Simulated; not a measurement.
Candidates compared on computed values. The pitch of a micro-beam scales with √(E/ρ), and the ratio of shear to bulk modulus hints at brittleness.

The yardstick is diamond. A doubly clamped beam 10 μm long and 500 nm thick, first flexural mode, no residual stress.

Computed with a plane-wave PAW program. K, G: r²SCAN, elastic tensor, Hill average; density, volume per atom: r²SCAN, relaxed cell.

Started from generated or typed cells, with no claim that the phase is known: 4H-BeO. Runs started from generated or typed cells of the structure named: BN; diamond. No claim is made that these are known or stable phases: Mg2ZnO3 (P-3m1, hP6). Of the phases: diamond is metastable against graphite at zero pressure. Over 15 meV/atom above the lowest phase of their formula at hand: polar orthorhombic HfO2 (21 meV/atom, r²SCAN), BN (79 meV/atom, r²SCAN), ZrO2 (17 meV/atom, r²SCAN). Spin–orbit coupling is left out unless named.

```csv
crystal,K (GPa),G (GPa),density (g/cm³),V (Å³/atom),measured K (GPa)
LiTaO3 (R3c),134,92.9,7.45,10.51,–
"Mg2ZnO3 (P-3m1, hP6)",175,104,4.75,9.44,–
polar orthorhombic HfO2 (Pca2₁),223,119,10.47,11.13,–
BN (wurtzite),392,405,3.49,5.90,–
"diamond, reference",451,549,3.54,5.64,442
Li2O (anti-fluorite),87.1,75.9,2.08,7.97,–
sapphire (α-Al2O3),256,165,3.99,8.50,254
ZrO2 (Pca2₁),206,107,5.99,11.39,–
4H-BeO,225,167,3.04,6.84,–
```

Definitions used: Pugh ratio k = G/K (over about 0.57 points to brittle, under it to ductile behaviour); E = 9KG/(3K + G); bar speed = √(E/ρ); f = 1.028 √(E/ρ) t/L², in MHz for km/s, nm and μm.

Work out G/K, E, bar speed and beam frequency for LiTaO3.


1. k = 92.9/134 = 0.69
2. E = 9 × 134 × 92.9/(3 × 134 + 92.9) = 226.4 GPa
3. bar speed: √(226.4/7.45) = 5.51 km/s
4. f = 1.028 × 5.51 × 500/10² = 28.3 MHz

Rank all rows by beam frequency, highest first.

The same steps for every row:

| crystal | k = G/K | E (GPa) | bar speed (km/s) | beam frequency (MHz) |
|---|---|---|---|---|
| LiTaO3 (R3c) | 0.69 | 226.4 | 5.51 | 28.3 |
| Mg2ZnO3 (P-3m1, hP6) | 0.59 | 260 | 7.40 | 38.0 |
| polar orthorhombic HfO2 (Pca2₁) | 0.53 | 303.1 | 5.38 | 27.7 |
| BN (wurtzite) | 1.03 | 903.8 | 16.09 | 82.7 |
| diamond, reference | 1.22 | 1172 | 18.20 | 93.5 |
| Li2O (anti-fluorite) | 0.87 | 176.4 | 9.21 | 47.3 |
| sapphire (α-Al2O3) | 0.64 | 407.5 | 10.11 | 52.0 |
| ZrO2 (Pca2₁) | 0.52 | 273.6 | 6.76 | 34.7 |
| 4H-BeO | 0.74 | 401.6 | 11.49 | 59.1 |

Ranking by beam frequency, highest first: diamond (93.5 ± 1.9), BN (82.7 ± 1.7), 4H-BeO (59.1 ± 1.3), sapphire (52.0 ± 1.1), Li2O (47.3 ± 0.98), Mg2ZnO3 (P-3m1, hP6) (38.0 ± 0.83), ZrO2 (34.7 ± 0.77), LiTaO3 (28.3 ± 0.61) ≈ polar orthorhombic HfO2 (27.7 ± 0.61). The ± follows from allowances picked for this note (K 5 %, G 5 %, density 1 %), carried to first order and added in quadrature; ≈ joins neighbours closer than their two ± added in quadrature. 0 of the 8 others clearly beat the reference on this figure.

How does K vary with volume per atom across these crystals?

The usual expectation is that K falls with volume per atom (bulk modulus is bond energy per volume, so short bonds count steeply). These rows show that weakly (rank correlation −0.58 over 9 rows); without Li2O it is −0.79.

K, computed minus measured: diamond +2 %, sapphire +1 %.

Polycrystal averages of solids that hold B, C, N, O or Si, with a universal anisotropy index under 0.8. Film stress and anchors shift real frequencies, and Pugh's ratio is a rule of thumb. Where several phases of a formula are at hand, those over 0.1 eV/atom above the lowest were not drawn (by r²SCAN where it compared them, else by the largest value; a layered or molecular lowest phase counts only with a dispersion term); other phases could lie lower still. The rows are a sample and no shortlist: familiar crystals first, some related and some not, whatever their agreement with measurement; tables with many equal figures were not kept. Limits of the draw: G over 60 GPa and over half of K, three elements at most and B, C, N, O or Si among them, no carbonates, anisotropy index under 0.8; for moduli and speeds, an anisotropy index under 2.5, no layered crystals; no unfamiliar magnets, and cubic perovskites only if shown or known to be stable. As a rule kept out of such tables: 4f compounds, open-shell compounds run without a Hubbard term, cells found unstable in the tests at hand, cells close to a higher symmetry, and runs set to a pressure or over 12 % in volume from the crystal's fullest run. A dash marks a value that is not given here.

A measured value of the kinds listed is shown where the reference table holds a checked lead value of that kind for the structure, not marked there as doubtful, approximate or recalled, whatever its agreement with ours; values from the Materials Project, the COD, web pages and sources after 2024 are not used, and direct gaps only where our runs find the gap direct. Sources of the measured entries: diamond K (from single-crystal Cij; temperature not stated), as given in Råsander et al. 2015, arXiv:1505.02379. sapphire K (temperature not stated), as given in Toher et al. 2017, arXiv:1611.05714. Differences from them hold thermal and zero-point effects unless the basis says static lattice.
